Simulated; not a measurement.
# MgNH (triplet): correlated methods under varied settings at distance N1–Mg2 = 2.984 Å

Aim: run MgNH (triplet) at one geometry under a spread of methods and options, and see what each costs and gives.

Program: an electronic-structure code, Gaussian basis. Level of theory: the settings change from run to run. These are calculated values, not measurements.

29 further runs of the same task are left out: 14 for a known fault of the program, 12 that didn't finish, 3 set aside as unsound or not needed. Runs told in other sessions of the task aren't counted.

## Step 1: What is computed

The geometry derives from a PBE0/def2-TZVP stationary point (not a proven minimum). One bond is set to the value named and the two fragments are kept rigid.

3 atoms, charge 0, spin multiplicity 3.

Atoms are counted from 1 here; the program's logs count them from 0.

Bond lengths: N1–H3 1.011 Å.

## Step 2: NEVPT2(8,5)/def2-SVP

in.yaml

```yaml
crystal:
  periodic: [false, false, false]
  atoms:
    - {symbol: N, position_ang: [0.000000, 0.000000, 0.657667]}
    - {symbol: Mg, position_ang: [0.000000, 0.000000, -2.326333]}
    - {symbol: H, position_ang: [0.000000, 0.000000, 1.668667]}
basis:
  gaussian: {orbitals: def2-SVP}
magnetization: {spin_polarized: false, initial_magnetization: 2}
correlation: {method: sc_nevpt2, electrons: outside_noble_gas, active_space: {window: {electrons: 8, orbitals: 5}}}
```

Run with:

```bash
$ dft run in.yaml --threads 1 --pin off --events-out ev --progress --plain --max-ram 2393MiB
```

Log:

```text
Functional definition: HF
  name "HF"
  cite "Fock, Z. Phys. 61, 126 (1930) doi:10.1007/BF01340294"
  parent pbe
  exchange = exact_x
  correlation = 0
339 factors; integrals over basis functions are off by at most 8.2e-4 eV
mean field evaluation 1: about -6918.7270 eV, gradient 2.6e1 eV
mean field evaluation 2: about -6918.7457 eV, gradient 2.6e1 eV
mean field evaluation 4: about -6920.0484 eV, gradient 1.7e1 eV
mean field evaluation 8: about -6920.8724 eV, gradient 3.7e0 eV
mean field evaluation 16: about -6921.2284 eV, gradient 2.2e-1 eV
mean field evaluation 32: about -6923.6369 eV, gradient 9.3e-4 eV
mean field evaluation 64: about -6919.3251 eV, gradient 1.5e-6 eV
mean field evaluation 96: about -6921.2039 eV, gradient 3.8e-1 eV
mean field evaluation 128: about -6917.4893 eV, gradient 3.9e0 eV
mean field evaluation 160: about -6917.4828 eV, gradient 1.5e-2 eV
mean field evaluation 192: about -6919.9422 eV, gradient 6.0e0 eV
mean field evaluation 224: about -6919.3251 eV, gradient 2.0e-6 eV
mean field -6923.63695211 eV, -254.4389649803 hartree, gradient 4.4e-6 eV, S^2 2.000000; 12 other end points of the search recorded, 0 dependent functions left out
reference -6923.63695211 eV, -254.4389649803 hartree; 11, 9 occupied and 26, 28 virtual orbitals, 339 factors
state -6923.63695211 eV, -254.4389649803 hartree
state -6923.63695211 eV, -254.4389649803 hartree; corrected -6926.80053608 eV, -254.5552245469 hartree
state -6921.22883585 eV, -254.3504683402 hartree
state -6921.22883585 eV, -254.3504683402 hartree; corrected -6924.85770026 eV, -254.4838266473 hartree
state -6923.63695211 eV, -254.4389649803 hartree; corrected -6926.80053608 eV, -254.5552245469 hartree
Total energy: -6926.80053608 eV, -254.5552245469 hartree
```

It took 1.6 s on 1 thread of Arm Neoverse V2, shared host.

From the report: 2 determinants; active occupations 2.00, 2.00, 2.00, 1.00, 1.00.

## Step 3: NEVPT2(6,5)/6-31G

in.yaml

```yaml
crystal:
  periodic: [false, false, false]
  atoms:
    - {symbol: N, position_ang: [0.000000, 0.000000, 0.657667]}
    - {symbol: Mg, position_ang: [0.000000, 0.000000, -2.326333]}
    - {symbol: H, position_ang: [0.000000, 0.000000, 1.668667]}
basis:
  gaussian: {orbitals: 6-31G}
magnetization: {spin_polarized: false, initial_magnetization: 2}
correlation: {method: sc_nevpt2, electrons: outside_noble_gas, active_space: {window: {electrons: 6, orbitals: 5}}}
```

Launched as before.

Log (excerpt; [...] marks lines left out):

```text
Functional definition: HF
  name "HF"
  cite "Fock, Z. Phys. 61, 126 (1930) doi:10.1007/BF01340294"
  parent pbe
[...]
296 factors; integrals over basis functions are off by at most 3.7e-4 eV
[...]
mean field -6926.12446945 eV, -254.5303795564 hartree, gradient 3.1e-6 eV, S^2 2.000000; 13 other end points of the search recorded, 0 dependent functions left out
reference -6926.12446945 eV, -254.5303795564 hartree; 11, 9 occupied and 13, 15 virtual orbitals, 296 factors
state -6926.81595750 eV, -254.5557912735 hartree
state -6926.81595750 eV, -254.5557912735 hartree; corrected -6928.29319266 eV, -254.6100786646 hartree
state -6926.47762442 eV, -254.5433577623 hartree
state -6926.47762442 eV, -254.5433577623 hartree; corrected -6928.19538127 eV, -254.6064841621 hartree
state -6926.81595750 eV, -254.5557912735 hartree; corrected -6928.29319266 eV, -254.6100786646 hartree
Total energy: -6928.29319266 eV, -254.6100786646 hartree
```

It took 1 s on 1 thread of Arm Neoverse V2, shared host.

From the report: 24 determinants; active occupations 2.00, 1.98, 1.00, 1.00, 0.03.

## Step 4: NEVPT2(4,5)/6-31G

in.yaml

```yaml
crystal:
  periodic: [false, false, false]
  atoms:
    - {symbol: N, position_ang: [0.000000, 0.000000, 0.657667]}
    - {symbol: Mg, position_ang: [0.000000, 0.000000, -2.326333]}
    - {symbol: H, position_ang: [0.000000, 0.000000, 1.668667]}
basis:
  gaussian: {orbitals: 6-31G, point_charges: [{charge: -1.00, position_ang: [3.411, 0.908, -0.905]}]}
magnetization: {spin_polarized: false, initial_magnetization: 2}
correlation: {method: sc_nevpt2, electrons: valence, active_space: {window: {electrons: 4, orbitals: 5}, states: [{multiplicity: 3, weights: [1, 1, 1, 1]}, {multiplicity: 5, weights: [1]}], root: 0}}
output: {forces: true}
```

The command is unchanged.

Log (excerpt; [...] marks lines left out):

```text
Functional definition: HF
  name "HF"
  cite "Fock, Z. Phys. 61, 126 (1930) doi:10.1007/BF01340294"
  parent pbe
[...]
495 factors; integrals over basis functions are off by at most 1.8e-7 eV
[...]
mean field -6926.45074469 eV, -254.5423699505 hartree, gradient 2.3e-6 eV, S^2 2.000000; 11 other end points of the search recorded, 0 dependent functions left out
reference -6926.45074469 eV, -254.5423699505 hartree; 11, 9 occupied and 13, 15 virtual orbitals, 495 factors
state -6926.85655272 eV, -254.5572831205 hartree
state -6925.06591510 eV, -254.4914784017 hartree
state -6924.59913873 eV, -254.4743246866 hartree
state -6923.18775796 eV, -254.4224573998 hartree
state -6926.85655272 eV, -254.5572831205 hartree; corrected -6928.77608306 eV, -254.6278245592 hartree
state -6925.06591510 eV, -254.4914784017 hartree; corrected -6926.86397817 eV, -254.5575560008 hartree
state -6924.59913873 eV, -254.4743246866 hartree; corrected -6926.40565662 eV, -254.5407129944 hartree
state -6923.18775796 eV, -254.4224573998 hartree; corrected -6925.02378693 eV, -254.4899302199 hartree
state -6924.96717297 eV, -254.4878496954 hartree
state -6924.96717297 eV, -254.4878496954 hartree; corrected -6926.69590059 eV, -254.5513792635 hartree
[...]
Total energy: -6928.77608306 eV, -254.6278245592 hartree
Atom 0 at     0.000000     0.000000     0.657667 Å, force    -0.139808    -0.037217    -1.558408 eV/Å
Atom 1 at     0.000000     0.000000    -2.326333 Å, force     0.184559     0.049129     0.004158 eV/Å
Atom 2 at     0.000000     0.000000     1.668667 Å, force     0.189632     0.050480     1.552123 eV/Å
Dipole moment:     0.558902     0.148778     0.971081 e Å
```

It took 0.99 s on 1 thread of Arm Neoverse V2, shared host.

From the report: 100 determinants; active occupations (of the averaged states) 1.18, 1.04, 1.01, 0.56, 0.20.

## Step 5: CCSDT(Q)/B on UHF/6-31G

in.yaml

```yaml
crystal:
  periodic: [false, false, false]
  atoms:
    - {symbol: N, position_ang: [0.000000, 0.000000, 0.657667]}
    - {symbol: Mg, position_ang: [0.000000, 0.000000, -2.326333]}
    - {symbol: H, position_ang: [0.000000, 0.000000, 1.668667]}
basis:
  gaussian: {orbitals: 6-31G}
magnetization: {spin_polarized: true, initial_magnetization: 2}
hamiltonian: {pseudopotentials: {relativity: scalar}}
correlation: {method: ccsdt_q_b, electrons: outside_noble_gas}
output: {forces: true}
```

The command is unchanged.

Log (excerpt; [...] marks lines left out):

```text
Functional definition: HF
  name "HF"
  cite "Fock, Z. Phys. 61, 126 (1930) doi:10.1007/BF01340294"
  parent pbe
[...]
495 factors; integrals over basis functions are off by at most 1.8e-7 eV
[...]
mean field -6934.65544256 eV, -254.8438870358 hartree, gradient 1.7e-7 eV, S^2 2.019912; 13 other end points of the search recorded, 0 dependent functions left out
determinant -6934.65544256 eV, -254.8438870358 hartree, with singles and doubles -6937.40027024 eV, -254.9447575924 hartree
determinant -6932.16793260 eV, -254.7524727310 hartree, with singles and doubles -6934.91022671 eV, -254.8532501806 hartree
determinant -6932.08432287 eV, -254.7494001299 hartree, with singles and doubles -6935.14021712 eV, -254.8617021722 hartree
determinant -6932.07999531 eV, -254.7492410951 hartree, with singles and doubles -6935.24857436 eV, -254.8656842274 hartree
[...]
6 core orbitals not correlated: weight in the atoms' cores, before any rotation towards them, 1.000 or more for the frozen orbitals, at most 0.000 for the correlated occupied ones
reference -6934.65544256 eV, -254.8438870358 hartree; 5, 3 occupied and 13, 15 virtual orbitals, 495 factors
second order -2.02809409 eV of doubles, -0.00000000 eV of singles
cycle   1  -2.47130533 eV  change   -4.4e-1 eV  update   7.9e-2
[...]
cycle  26  -2.77044442 eV  change   -3.1e-8 eV  update   4.0e-8
perturbative correction -0.00254243 eV, -0.0000934325 hartree
[...]
Total energy: -6937.42842940 eV, -254.9457924227 hartree
Relativity: scalar
Atom 0 at     0.000000     0.000000     0.657667 Å, force    -0.000000    -0.000000    -1.759676 eV/Å
Atom 1 at     0.000000     0.000000    -2.326333 Å, force    -0.000000    -0.000000    -0.162707 eV/Å
Atom 2 at     0.000000     0.000000     1.668667 Å, force     0.000000     0.000000     1.922383 eV/Å
Dipole moment:     0.000000    -0.000000     0.759927 e Å
```

It took 11 s on 1 thread of Arm Neoverse V2, shared host.

From the report: ⟨S²⟩ of the determinant 2.020 (pure triplet: 2.00); correlation -2.7730 eV; T1 0.013; largest double amplitude 0.12.

## Step 6: CCSD/6-31G

in.yaml: that of step 5 with these lines changed.

```diff
@@ -9,4 +9,3 @@
 magnetization: {spin_polarized: true, initial_magnetization: 2}
-hamiltonian: {pseudopotentials: {relativity: scalar}}
-correlation: {method: ccsdt_q_b, electrons: outside_noble_gas}
-output: {forces: true}
+hamiltonian: {xc: {name: r2SCAN}, pseudopotentials: {relativity: none}}
+correlation: {method: ccsd, electrons: outside_noble_gas}
```

Launched as before.

Log (excerpt; [...] marks lines left out):

```text
Functional definition: r2SCAN
  name "r2SCAN"
  cite "Furness, Kaplan, Ning, Perdew & Sun, J. Phys. Chem. Lett. 11, 8208 (2020) doi:10.1021/acs.jpclett.0c02405"
  cite "Furness, Kaplan, Ning, Perdew & Sun, J. Phys. Chem. Lett. 11, 9248 (2020) doi:10.1021/acs.jpclett.0c03077"
  parent r2scan
[...]
296 factors; integrals over basis functions are off by at most 3.7e-4 eV
[...]
mean field -6944.20767225 eV, -255.1949250022 hartree, gradient 1.8e-10 eV, S^2 2.009743; 15 other end points of the search recorded, 0 dependent functions left out
6 core orbitals not correlated: weight in the atoms' cores, before any rotation towards them, 1.000 or more for the frozen orbitals, at most 0.000 for the correlated occupied ones
reference -6926.15407799 eV, -254.5314676503 hartree; 5, 3 occupied and 13, 15 virtual orbitals, 296 factors
second order -2.07891420 eV of doubles, -0.04818092 eV of singles
cycle   1  -2.55142469 eV  change   -4.2e-1 eV  update   7.7e-2
[...]
cycle  14  -2.80998447 eV  change    5.1e-6 eV  update   7.8e-6
Total energy: -6928.96406246 eV, -254.6347326749 hartree
```

Run time: 22 s. Hardware: 1 thread of Arm Neoverse V2, shared host.

From the report: ⟨S²⟩ of the determinant 2.010 (pure triplet: 2.00); correlation -2.8100 eV; T1 0.011; largest double amplitude 0.12. The orbitals are Kohn-Sham ones, so correlation energy and T1 don't compare with those on Hartree-Fock orbitals.

## Step 7: The runs in one table

Where basis and cores are those of an earlier FCI/6-31G run (-6929.0319 eV), and the records show the same count of frozen orbitals and kind of state, the miss against it is given; a blank cell means that this couldn't be shown.

```
                                                               level         correlated  functions  energy (eV)  from FCI (meV)    time
                                                NEVPT2(8,5)/def2-SVP  outside noble gas         37   -6926.8005                   1.6 s
                                                   NEVPT2(6,5)/6-31G  outside noble gas         24   -6928.2932           738.7     1 s
NEVPT2(4,5)/6-31G (lowest root of an average, beside a point charge)            valence         24   -6928.7761                  0.99 s
                            CCSDT(Q)/B on UHF/6-31G (relativity set)  outside noble gas         24   -6937.4284                    11 s
                                     CCSD/6-31G (on r2SCAN orbitals)  outside noble gas         24   -6928.9641                    22 s
```

## Step 8: Outcome

| quantity | value |
| --- | --- |
| runs | 5 |
| quickest | NEVPT2(4,5)/6-31G (lowest root of an average, beside a point charge), 0.99 s |
| slowest | CCSD/6-31G (on r2SCAN orbitals), 22 s |

**Reading.** Total energies in different bases, with other cores or another treatment of relativity can't be set against each other. CCSD/6-31G (on r2SCAN orbitals) took 22 times as long as NEVPT2(4,5)/6-31G (lowest root of an average, beside a point charge); the jobs differ in more than the method.
